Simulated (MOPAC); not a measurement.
Job for MOPAC: AM1 on H2O (SMILES O).

```
AM1 1SCF PRECISE CHARGE=0 THREADS=1
H2O

O      0.21157495 1     0.56181731 1     0.17730787 1
H      0.72367650 1    -0.15697846 1    -0.20989852 1
H     -0.66149254 1     0.51654990 1    -0.22834170 1
```

The log:

```
*******************************************************************************
 **                                                                           **
 **                              MOPAC v23.2.5                                **
 **                                                                           **
 *******************************************************************************
 ** MOPAC's Digital Object Identifier: https://doi.org/10.5281/zenodo.6511958 **
 **                                                                           **
 ** Please cite the open-source release paper for use of this MOPAC version:  **
 ** J. E. Moussa and J. J. P. Stewart (2026)                                  **
 ** MOPAC: An open-source semiempirical molecular orbital program             **
 ** J. Open Source Softw., 11(119), 8025, https://doi.org/10.21105/joss.08025 **
 *******************************************************************************

                              AM1 CALCULATION RESULTS

 *******************************************************************************
 *  AM1        - The AM1 Hamiltonian to be used
 *
 *
 *
 *                 CHARGE ON SYSTEM = 0
 *
 *
 *
 *  PRECISE    - TIGHTER CRITERIA TO BE USED
 *  1SCF       - DO 1 SCF AND THEN STOP
 *  THREADS=1  - MULTI-THREADING NOT USED
 *  T=         - A TIME OF 172800.0 SECONDS REQUESTED
 *  DUMP=N     - RESTART FILE WRITTEN EVERY 7200.0 SECONDS REQUESTED
 *******************************************************************************
AM1 1SCF PRECISE CHARGE=0 THREADS=1
 H2O

   ATOM   CHEMICAL          X               Y               Z
  NUMBER   SYMBOL      (ANGSTROMS)     (ANGSTROMS)     (ANGSTROMS)

     1       O          0.21157495  *   0.56181731  *   0.17730787  *
     2       H          0.72367650  *  -0.15697846  *  -0.20989852  *
     3       H         -0.66149254  *   0.51654990  *  -0.22834170  *



          CARTESIAN COORDINATES

    NO.       ATOM           X           Y           Z

     1         O          0.2116      0.5618      0.1773
     2         H          0.7237     -0.1570     -0.2099
     3         H         -0.6615      0.5165     -0.2283

  H: (AM1): M.J.S. DEWAR ET AL, J. AM. CHEM. SOC. 107 3902-3909 (1985)
  O: (AM1): M.J.S. DEWAR ET AL, J. AM. CHEM. SOC. 107 3902-3909 (1985)

           Empirical Formula: H2 O  =     3 atoms



      MOLECULAR POINT GROUP   :   C2v


      RHF CALCULATION, NO. OF DOUBLY OCCUPIED LEVELS = 4


 -------------------------------------------------------------------------------
 AM1 1SCF PRECISE CHARGE=0 THREADS=1
 H2O



     1SCF WAS SPECIFIED, SO BFGS WAS NOT USED
     SCF FIELD WAS ACHIEVED


                              AM1 CALCULATION
                                                       MOPAC v23.2.5 Linux




          FINAL HEAT OF FORMATION =        -59.10547 KCAL/MOL =    -247.29728 KJ/MOL


          COSMO AREA              =         42.51 SQUARE ANGSTROMS
          COSMO VOLUME            =         25.27 CUBIC ANGSTROMS

          IONIZATION POTENTIAL    =         12.438233 EV
          HOMO LUMO ENERGIES (EV) =        -12.438  4.316
          NO. OF FILLED LEVELS    =          4
          MOLECULAR WEIGHT        =         18.0152         POINT GROUP:  C2v

          MOLECULAR DIMENSIONS (Angstroms)

            Atom       Atom       Distance
            H     3    H     2     1.54035
            H     2    O     1     0.57938
            O     1    H     2     0.00000


          SCF CALCULATIONS        =          1





   ATOM   CHEMICAL          X               Y               Z
  NUMBER   SYMBOL      (ANGSTROMS)     (ANGSTROMS)     (ANGSTROMS)

     1       O          0.21157495  *   0.56181731  *   0.17730787  *
     2       H          0.72367650  *  -0.15697846  *  -0.20989852  *
     3       H         -0.66149254  *   0.51654990  *  -0.22834170  *

                             CARTESIAN COORDINATES

   1    O        0.211574950     0.561817310     0.177307870
   2    H        0.723676500    -0.156978460    -0.209898520
   3    H       -0.661492540     0.516549900    -0.228341700


           Empirical Formula: H2 O  =     3 atoms



      MOLECULAR POINT GROUP   :   C2v


                  EIGENVALUES
 -36.33039 -18.29628 -14.79553 -12.43823   4.31635   6.29341


              NET ATOMIC CHARGES AND DIPOLE CONTRIBUTIONS

  ATOM NO.   TYPE          CHARGE      No. of ELECS.   s-Pop       p-Pop
    1          O          -0.390551        6.3906     1.86058     4.52998
    2          H           0.195276        0.8047     0.80472
    3          H           0.195276        0.8047     0.80472
 DIPOLE           X         Y         Z       TOTAL
 POINT-CHG.    -0.339    -0.717    -0.744     1.087
 HYBRID        -0.238    -0.504    -0.523     0.764
 SUM           -0.577    -1.221    -1.267     1.851


          ATOMIC ORBITAL ELECTRON POPULATIONS

     Atom    s        px        py        pz
    1  O   1.86058   1.27491   1.56023   1.69484
    2  H   0.80472
    3  H   0.80472

 **********************
 *                    *
 * JOB ENDED NORMALLY *
 *                    *
 **********************




 == MOPAC DONE ==
```

The run finished.

Cost: very roughly 0.03 core-seconds.
